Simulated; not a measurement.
# SiH4 (singlet): correlated methods under varied settings at distance Si1–H5 = 4.996 Å

Aim: run SiH4 (singlet) at one geometry under a spread of methods and options, and see what each costs and gives.

Program: an electronic-structure code, Gaussian basis. Level of theory: the settings change from run to run. These are calculated values, not measurements.

22 further runs of the same task are left out: 18 that didn't finish, 4 set aside as unsound or not needed.

## Step 1: The system

The geometry derives from a PBE0/def2-TZVP stationary point (not a proven minimum). One bond is set to the value named and the two fragments are kept rigid.

5 atoms, charge 0, spin multiplicity 1.

Atoms are counted from 1 here; the program's logs count them from 0.

Bond lengths: Si1–H2 1.485 Å, Si1–H3 1.485 Å, Si1–H4 1.485 Å. Angles: H2–Si1–H3 109.5°, H2–Si1–H4 109.5°, H3–Si1–H4 109.5°.

## Step 2: CCSDT(Q)/cc-pVDZ

in.yaml reads:

```yaml
crystal:
  periodic: [false, false, false]
  atoms:
    - {symbol: Si, position_ang: [-0.063719, 0.063824, 0.063325]}
    - {symbol: H, position_ang: [0.792131, 0.922569, 0.920156]}
    - {symbol: H, position_ang: [-0.923270, -0.790599, 0.920770]}
    - {symbol: H, position_ang: [-0.918448, 0.919359, -0.797824]}
    - {symbol: H, position_ang: [2.825059, -2.829747, -2.807602]}
basis:
  gaussian: {orbitals: cc-pVDZ}
magnetization: {spin_polarized: true, initial_magnetization: 0}
hamiltonian: {xc: {name: PBE}}
correlation: {method: ccsdt_q, electrons: valence, diis_vectors: 12}
```

Started as:

```bash
$ dft run in.yaml --threads 1 --pin off --events-out ev --progress --plain --max-ram 2393MiB
```

Log:

```text
Functional definition: PBE
  name "PBE"
  cite "Perdew, Burke & Ernzerhof, Phys. Rev. Lett. 77, 3865 (1996) doi:10.1103/PhysRevLett.77.3865"
  parent pbe
  parameter kappa = 0.804
  parameter beta = 0.06672455060314922
  exchange = pbe_x(kappa = kappa, mu = beta*pi^2/3)
  correlation = pbe_c(beta = beta)
683 factors; integrals over basis functions are off by at most 1.6e-7 eV
mean field evaluation 1: about -7925.8576 eV, gradient 1.5e1 eV
mean field evaluation 2: about -7925.8535 eV, gradient 1.5e1 eV
mean field evaluation 4: about -7923.0331 eV, gradient 9.1e0 eV
mean field evaluation 8: about -7932.4405 eV, gradient 2.6e-1 eV
mean field evaluation 16: about -7933.5038 eV, gradient 1.7e0 eV
mean field evaluation 32: about -7933.7842 eV, gradient 5.7e-3 eV
mean field evaluation 64: about -7933.7842 eV, gradient 2.0e-2 eV
mean field evaluation 96: about -7908.9543 eV, gradient 1.4e1 eV
mean field -7933.78417922 eV, -291.5611908743 hartree, gradient 6.2e-6 eV, S^2 1.001282; 4 other end points of the search recorded, 0 dependent functions left out
5 core orbitals not correlated: weight in the atoms' cores, before any rotation towards them, 1.000 or more for the frozen orbitals, at most 0.000 for the correlated occupied ones
reference -7921.58320952 eV, -291.1128135079 hartree; 4, 4 occupied and 29, 29 virtual orbitals, 683 factors
second order -2.71430565 eV of doubles, -0.16182855 eV of singles
cycle   1  -3.35722863 eV  change   -4.8e-1 eV  update   5.1e-2
cycle   2  -3.58832032 eV  change   -2.3e-1 eV  update   2.0e-2
cycle   3  -3.59787249 eV  change   -9.6e-3 eV  update   5.2e-3
cycle   4  -3.60272483 eV  change   -4.9e-3 eV  update   2.6e-3
cycle   5  -3.60205321 eV  change    6.7e-4 eV  update   8.4e-4
cycle   6  -3.60198226 eV  change    7.1e-5 eV  update   3.4e-4
cycle   7  -3.60220498 eV  change   -2.2e-4 eV  update   1.5e-4
cycle   8  -3.60216653 eV  change    3.8e-5 eV  update   6.9e-5
cycle   9  -3.60214411 eV  change    2.2e-5 eV  update   5.9e-5
cycle  10  -3.60214860 eV  change   -4.5e-6 eV  update   5.7e-5
cycle  11  -3.60215050 eV  change   -1.9e-6 eV  update   5.7e-5
cycle  12  -3.60214854 eV  change    2.0e-6 eV  update   5.7e-5
cycle  13  -3.60214950 eV  change   -9.7e-7 eV  update   5.6e-5
cycle  14  -3.60219368 eV  change   -4.4e-5 eV  update   5.1e-5
cycle  15  -3.60221577 eV  change   -2.2e-5 eV  update   3.3e-5
cycle  16  -3.60222047 eV  change   -4.7e-6 eV  update   1.8e-5
cycle  17  -3.60221336 eV  change    7.1e-6 eV  update   1.2e-5
cycle  18  -3.60221828 eV  change   -4.9e-6 eV  update   1.4e-5
cycle  19  -3.60222009 eV  change   -1.8e-6 eV  update   1.4e-5
cycle  20  -3.60221996 eV  change    1.3e-7 eV  update   9.3e-6
cycle  21  -3.60221981 eV  change    1.6e-7 eV  update   7.2e-6
cycle  22  -3.60221971 eV  change    9.1e-8 eV  update   5.3e-6
cycle  23  -3.60221968 eV  change    3.8e-8 eV  update   1.8e-6
cycle  24  -3.60221967 eV  change    4.8e-9 eV  update   5.8e-7
perturbative correction -0.00160611 eV, -0.0000590235 hartree
Total energy: -7925.18703530 eV, -291.2452516626 hartree
```

Wall time 15 s (1 thread of Arm Neoverse V1, shared host).

From the report: ⟨S²⟩ of the determinant 1.001 (pure singlet: 0.00); correlation -3.6038 eV; T1 0.019; largest double amplitude 0.04. The determinant is far from a pure spin state, so its energy mixes those of several spin states (harmless only where they are near-degenerate, as at dissociation). The orbitals are Kohn-Sham ones, so correlation energy and T1 don't compare with those on Hartree-Fock orbitals.

## Step 3: BCCD/def2-TZVP

Edit in.yaml of step 2 so:

```diff
@@ -9,5 +9,6 @@
 basis:
-  gaussian: {orbitals: cc-pVDZ}
-magnetization: {spin_polarized: true, initial_magnetization: 0}
+  gaussian: {orbitals: def2-TZVP}
+magnetization: {spin_polarized: false}
 hamiltonian: {xc: {name: PBE}}
-correlation: {method: ccsdt_q, electrons: valence, diis_vectors: 12}
+correlation: {method: bccd, electrons: valence}
+scf: {lower_state_search: off}
```

The command is unchanged.

Log:

```text
Functional definition: PBE
  name "PBE"
  cite "Perdew, Burke & Ernzerhof, Phys. Rev. Lett. 77, 3865 (1996) doi:10.1103/PhysRevLett.77.3865"
  parent pbe
  parameter kappa = 0.804
  parameter beta = 0.06672455060314922
  exchange = pbe_x(kappa = kappa, mu = beta*pi^2/3)
  correlation = pbe_c(beta = beta)
these checks for a lower state are left out or cut short: stability, starts, cluster_reference, orbital_swaps, neighbouring_geometries, increment
413 factors; integrals over basis functions are off by at most 1.1e-3 eV
mean field evaluation 1: about -7927.4849 eV, gradient 2.4e1 eV
mean field evaluation 2: about -7927.4637 eV, gradient 2.4e1 eV
mean field evaluation 4: about -7923.7749 eV, gradient 1.2e1 eV
mean field evaluation 8: about -7932.8611 eV, gradient 4.4e-1 eV
mean field evaluation 16: about -7932.8626 eV, gradient 1.4e-6 eV
mean field -7932.86259405 eV, -291.5273232441 hartree, gradient 1.4e-6 eV, S^2 0.000000; 0 other end points of the search recorded, 0 dependent functions left out
5 core orbitals not correlated: weight in the atoms' cores, before any rotation towards them, 1.000 or more for the frozen orbitals, at most 0.000 for the correlated occupied ones
reference -7917.12928607 eV, -290.9491348399 hartree; 4, 4 occupied and 52, 52 virtual orbitals, 413 factors
second order -6.90893578 eV of doubles, -0.54839685 eV of singles
cycle   1  -5.44274722 eV  change    -1.5e0 eV  update   1.5e-1
cycle   2  -6.22745794 eV  change   -7.8e-1 eV  update   1.2e-1
cycle   3  -6.73712574 eV  change   -5.1e-1 eV  update   1.0e-1
cycle   4  -7.10352404 eV  change   -3.7e-1 eV  update   8.4e-2
cycle   5  -7.37708509 eV  change   -2.7e-1 eV  update   6.9e-2
cycle   6  -7.58396042 eV  change   -2.1e-1 eV  update   5.5e-2
cycle   7  -8.29903674 eV  change   -7.2e-1 eV  update   4.3e-2
cycle   8  -8.16456959 eV  change    1.3e-1 eV  update   8.9e-3
cycle   9  -8.08075362 eV  change    8.4e-2 eV  update   6.2e-3
cycle  10  -8.18853711 eV  change   -1.1e-1 eV  update   1.1e-2
cycle  11  -8.21564388 eV  change   -2.7e-2 eV  update   1.8e-3
cycle  12  -8.20799196 eV  change    7.7e-3 eV  update   1.1e-3
cycle  13  -8.20511811 eV  change    2.9e-3 eV  update   3.1e-4
cycle  14  -8.20451775 eV  change    6.0e-4 eV  update   5.3e-5
cycle  15  -8.20500465 eV  change   -4.9e-4 eV  update   5.6e-5
cycle  16  -8.20502458 eV  change   -2.0e-5 eV  update   7.4e-6
cycle  17  -8.20501795 eV  change    6.6e-6 eV  update   3.0e-6
cycle  18  -8.20501859 eV  change   -6.3e-7 eV  update   1.2e-6
cycle  19  -8.20501692 eV  change    1.7e-6 eV  update   7.3e-7
WARN: these amplitudes may be one of several solutions (largest doubles amplitude 0.87, level shift 9.99 eV)
Total energy: -7925.33430299 eV, -291.2506636502 hartree
Checks for a lower state left out: stability, starts, cluster_reference, orbital_swaps, neighbouring_geometries, increment
```

Run time: 1.8 s. Hardware: 1 thread of Arm Neoverse V1, shared host.

From the report: correlation -8.2050 eV; largest double amplitude 0.87. The report flags that the cluster equations may have other roots.

## Step 4: BCCD/6-31G

Edit in.yaml of step 3 so:

```diff
@@ -9,6 +9,7 @@
 basis:
-  gaussian: {orbitals: def2-TZVP}
-magnetization: {spin_polarized: false}
-hamiltonian: {xc: {name: PBE}}
-correlation: {method: bccd, electrons: valence}
-scf: {lower_state_search: off}
+  gaussian: {orbitals: 6-31G}
+magnetization: {spin_polarized: true, initial_magnetization: 0}
+hamiltonian: {xc: {name: B3LYP}}
+correlation: {method: bccd, electrons: all}
+accuracy: high
+output: {forces: true}
```

The command is unchanged.

Log:

```text
Functional definition: B3LYP
  name "B3LYP"
  cite "Stephens, Devlin, Chabalowski & Frisch, J. Phys. Chem. 98, 11623 (1994) doi:10.1021/j100096a001"
  cite "Becke, Phys. Rev. A 38, 3098 (1988) doi:10.1103/PhysRevA.38.3098"
  cite "Lee, Yang & Parr, Phys. Rev. B 37, 785 (1988) doi:10.1103/PhysRevB.37.785"
  cite "Vosko, Wilk & Nusair, Can. J. Phys. 58, 1200 (1980) doi:10.1139/p80-159"
  parameter a0 = 0.2
  parameter ax = 0.72
  parameter ac = 0.81
  exchange = (1 - a0 - ax)*slater_x + ax*b88_x + a0*exact_x
  correlation = (1 - ac)*vwn_rpa_c + ac*lyp_c
459 factors; integrals over basis functions are off by at most 2.6e-9 eV
mean field evaluation 1: about -7930.3828 eV, gradient 1.3e1 eV
mean field evaluation 2: about -7930.3737 eV, gradient 1.3e1 eV
mean field evaluation 4: about -7927.1244 eV, gradient 9.3e0 eV
mean field evaluation 8: about -7935.9864 eV, gradient 1.0e-1 eV
mean field evaluation 16: about -7937.7406 eV, gradient 3.5e-2 eV
mean field evaluation 32: about -7937.7406 eV, gradient 2.1e-5 eV
mean field evaluation 64: about -7916.5705 eV, gradient 1.3e1 eV
mean field -7937.74063856 eV, -291.7065880731 hartree, gradient 8.8e-9 eV, S^2 0.999562; 3 other end points of the search recorded, 0 dependent functions left out
reference -7920.12393146 eV, -291.0591860282 hartree; 9, 9 occupied and 12, 12 virtual orbitals, 459 factors
second order -1.47499054 eV of doubles, -0.12459608 eV of singles
cycle   1  -1.92754462 eV  change   -3.3e-1 eV  update   4.6e-2
cycle   2  -2.08477201 eV  change   -1.6e-1 eV  update   1.9e-2
cycle   3  -2.09279080 eV  change   -8.0e-3 eV  update   5.0e-3
cycle   4  -2.09444962 eV  change   -1.7e-3 eV  update   1.9e-3
cycle   5  -2.09422252 eV  change    2.3e-4 eV  update   6.9e-4
cycle   6  -2.09425558 eV  change   -3.3e-5 eV  update   1.9e-4
cycle   7  -2.09431886 eV  change   -6.3e-5 eV  update   6.5e-5
cycle   8  -2.09431363 eV  change    5.2e-6 eV  update   5.1e-5
cycle   9  -2.09431760 eV  change   -4.0e-6 eV  update   4.8e-5
cycle  10  -2.09432169 eV  change   -4.1e-6 eV  update   4.7e-5
cycle  11  -2.09433682 eV  change   -1.5e-5 eV  update   4.3e-5
cycle  12  -2.09432782 eV  change    9.0e-6 eV  update   2.9e-5
cycle  13  -2.09433250 eV  change   -4.7e-6 eV  update   2.8e-5
cycle  14  -2.09432693 eV  change    5.6e-6 eV  update   1.9e-5
cycle  15  -2.09432422 eV  change    2.7e-6 eV  update   1.0e-6
cycle  16  -2.09432335 eV  change    8.7e-7 eV  update   3.1e-7
cycle  17  -2.09432319 eV  change    1.6e-7 eV  update   1.2e-7
cycle  18  -2.09432327 eV  change   -8.5e-8 eV  update   5.2e-8
cycle  19  -2.09432331 eV  change   -3.9e-8 eV  update   2.1e-8
cycle  20  -2.09432331 eV  change    2.7e-9 eV  update   1.2e-8
cycle  21  -2.09432330 eV  change    6.7e-9 eV  update   4.0e-9
cycle  22  -2.09432330 eV  change  -9.9e-10 eV  update   1.3e-9
the calculation of the forces begins
Total energy: -7922.21825476 eV, -291.1361509900 hartree
Atom 0 at    -0.063719     0.063824     0.063325 Å, force     0.102404    -0.102574    -0.101766 eV/Å
Atom 1 at     0.792131     0.922569     0.920156 Å, force     0.460593     0.281099     0.280978 eV/Å
Atom 2 at    -0.923270    -0.790599     0.920770 Å, force    -0.281598    -0.460126     0.281244 eV/Å
Atom 3 at    -0.918448     0.919359    -0.797824 Å, force    -0.279514     0.279712    -0.462330 eV/Å
Atom 4 at     2.825059    -2.829747    -2.807602 Å, force    -0.001886     0.001889     0.001874 eV/Å
Dipole moment:     0.030128    -0.030178    -0.029942 e Å
```

Run time: 7 s. Hardware: 1 thread of Arm Neoverse V1, shared host.

From the report: ⟨S²⟩ of the determinant 1.000 (pure singlet: 0.00); correlation -2.0943 eV; largest double amplitude 0.04. The determinant is far from a pure spin state, so its energy mixes those of several spin states (harmless only where they are near-degenerate, as at dissociation).

## Step 5: CCSDT(Q)/6-31++G**

Edit in.yaml of step 4 so:

```diff
@@ -9,7 +9,6 @@
 basis:
-  gaussian: {orbitals: 6-31G}
-magnetization: {spin_polarized: true, initial_magnetization: 0}
+  gaussian: {orbitals: "6-31++G**"}
+magnetization: {spin_polarized: false}
 hamiltonian: {xc: {name: B3LYP}}
-correlation: {method: bccd, electrons: all}
-accuracy: high
+correlation: {method: ccsdt_q, electrons: valence, diis_vectors: 2}
 output: {forces: true}
```

Same command.

Log:

```text
Functional definition: B3LYP
  name "B3LYP"
  cite "Stephens, Devlin, Chabalowski & Frisch, J. Phys. Chem. 98, 11623 (1994) doi:10.1021/j100096a001"
  cite "Becke, Phys. Rev. A 38, 3098 (1988) doi:10.1103/PhysRevA.38.3098"
  cite "Lee, Yang & Parr, Phys. Rev. B 37, 785 (1988) doi:10.1103/PhysRevB.37.785"
  cite "Vosko, Wilk & Nusair, Can. J. Phys. 58, 1200 (1980) doi:10.1139/p80-159"
  parameter a0 = 0.2
  parameter ax = 0.72
  parameter ac = 0.81
  exchange = (1 - a0 - ax)*slater_x + ax*b88_x + a0*exact_x
  correlation = (1 - ac)*vwn_rpa_c + ac*lyp_c
764 factors; integrals over basis functions are off by at most 1.8e-7 eV
mean field evaluation 1: about -7933.7354 eV, gradient 1.9e1 eV
mean field evaluation 2: about -7933.7307 eV, gradient 1.9e1 eV
mean field evaluation 4: about -7935.5606 eV, gradient 1.2e1 eV
mean field evaluation 8: about -7935.5572 eV, gradient 1.3e1 eV
mean field evaluation 16: about -7937.0131 eV, gradient 5.0e-7 eV
mean field -7937.01313347 eV, -291.6798527542 hartree, gradient 1.3e-6 eV, S^2 0.000000; 0 other end points of the search recorded, 0 dependent functions left out; unrestricted orbitals would lower it
mean field evaluation 32: about -7921.5132 eV, gradient 2.8e-4 eV
unrestricted determinant -7921.51315828 eV, -291.1102391725 hartree, S^2 1.0030
5 core orbitals not correlated: weight in the atoms' cores, before any rotation towards them, 1.000 or more for the frozen orbitals, at most 0.000 for the correlated occupied ones
reference -7916.86100147 eV, -290.9392755628 hartree; 4, 4 occupied and 38, 38 virtual orbitals, 764 factors
second order -5.93196668 eV of doubles, -0.35592353 eV of singles
cycle   1  -4.69856596 eV  change    -1.3e0 eV  update   1.5e-1
cycle   2  -5.45558080 eV  change   -7.6e-1 eV  update   1.3e-1
cycle   3  -5.97388591 eV  change   -5.2e-1 eV  update   1.1e-1
cycle   4  -6.35830809 eV  change   -3.8e-1 eV  update   9.7e-2
cycle   5  -6.65376318 eV  change   -3.0e-1 eV  update   8.2e-2
cycle   6  -6.88392301 eV  change   -2.3e-1 eV  update   6.9e-2
cycle   7  -7.06367963 eV  change   -1.8e-1 eV  update   5.6e-2
cycle   8  -7.76061700 eV  change   -7.0e-1 eV  update   4.5e-2
cycle   9  -7.58793559 eV  change    1.7e-1 eV  update   1.0e-2
cycle  10  -7.68505106 eV  change   -9.7e-2 eV  update   1.0e-2
cycle  11  -7.68493876 eV  change    1.1e-4 eV  update   3.1e-3
cycle  12  -7.68069118 eV  change    4.2e-3 eV  update   9.5e-4
cycle  13  -7.67729376 eV  change    3.4e-3 eV  update   5.3e-4
cycle  14  -7.67672934 eV  change    5.6e-4 eV  update   1.9e-4
cycle  15  -7.67689706 eV  change   -1.7e-4 eV  update   1.2e-4
cycle  16  -7.67698491 eV  change   -8.8e-5 eV  update   7.9e-5
cycle  17  -7.67719674 eV  change   -2.1e-4 eV  update   5.8e-5
cycle  18  -7.67723314 eV  change   -3.6e-5 eV  update   1.9e-5
cycle  19  -7.67723632 eV  change   -3.2e-6 eV  update   7.8e-6
cycle  20  -7.67723412 eV  change    2.2e-6 eV  update   3.5e-6
cycle  21  -7.67723288 eV  change    1.2e-6 eV  update   1.5e-6
cycle  22  -7.67722903 eV  change    3.9e-6 eV  update   1.1e-6
cycle  23  -7.67722568 eV  change    3.4e-6 eV  update   5.5e-7
cycle  24  -7.67722439 eV  change    1.3e-6 eV  update   2.3e-7
cycle  25  -7.67722467 eV  change   -2.8e-7 eV  update   1.3e-7
cycle  26  -7.67722452 eV  change    1.5e-7 eV  update   9.9e-8
perturbative correction -0.02206553 eV, -0.0008108933 hartree
WARN: these amplitudes may be one of several solutions (largest doubles amplitude 0.95, level shift 9.20 eV)
the calculation of the forces begins
Total energy: -7924.56029152 eV, -291.2222192536 hartree
Atom 0 at    -0.063719     0.063824     0.063325 Å, force    -0.221255     0.221622     0.219894 eV/Å
Atom 1 at     0.792131     0.922569     0.920156 Å, force     0.030467    -0.097485    -0.096910 eV/Å
Atom 2 at    -0.923270    -0.790599     0.920770 Å, force     0.097411    -0.030628    -0.096934 eV/Å
Atom 3 at    -0.918448     0.919359    -0.797824 Å, force     0.097220    -0.097358    -0.029868 eV/Å
Atom 4 at     2.825059    -2.829747    -2.807602 Å, force    -0.003842     0.003849     0.003819 eV/Å
Dipole moment:     0.032005    -0.032059    -0.031808 e Å
```

It took 78 s on 1 thread of Arm Neoverse V1, shared host; peak memory 1 GiB.

From the report: correlation -7.6993 eV; T1 0.065; largest double amplitude 0.95. The orbitals are Kohn-Sham ones, so correlation energy and T1 don't compare with those on Hartree-Fock orbitals. The report flags that the cluster equations may have other roots.

## Step 6: All runs side by side

 † marks a result that the program doubts.

| level | correlated | functions | energy (eV) | time |
| --- | --- | --- | --- | --- |
| CCSDT(Q)/cc-pVDZ (on PBE orbitals) | valence | 38 | -7925.1870 | 15 s |
| BCCD/def2-TZVP (on PBE orbitals) † | valence | 61 | -7925.3343 | 1.8 s |
| BCCD/6-31G (on B3LYP orbitals) | all | 21 | -7922.2183 | 7 s |
| CCSDT(Q)/6-31++G** (on B3LYP orbitals) † | valence | 47 | -7924.5603 | 78 s |

## Step 7: What came out

| quantity | value |
| --- | --- |
| runs | 4 |
| quickest | BCCD/def2-TZVP (on PBE orbitals) †, 1.8 s |
| slowest | CCSDT(Q)/6-31++G** (on B3LYP orbitals) †, 78 s |

Total energies in different bases, with other cores or another treatment of relativity can't be set against each other. CCSDT(Q)/6-31++G** (on B3LYP orbitals) † took 43 times as long as BCCD/def2-TZVP (on PBE orbitals) †; the jobs differ in more than the method.
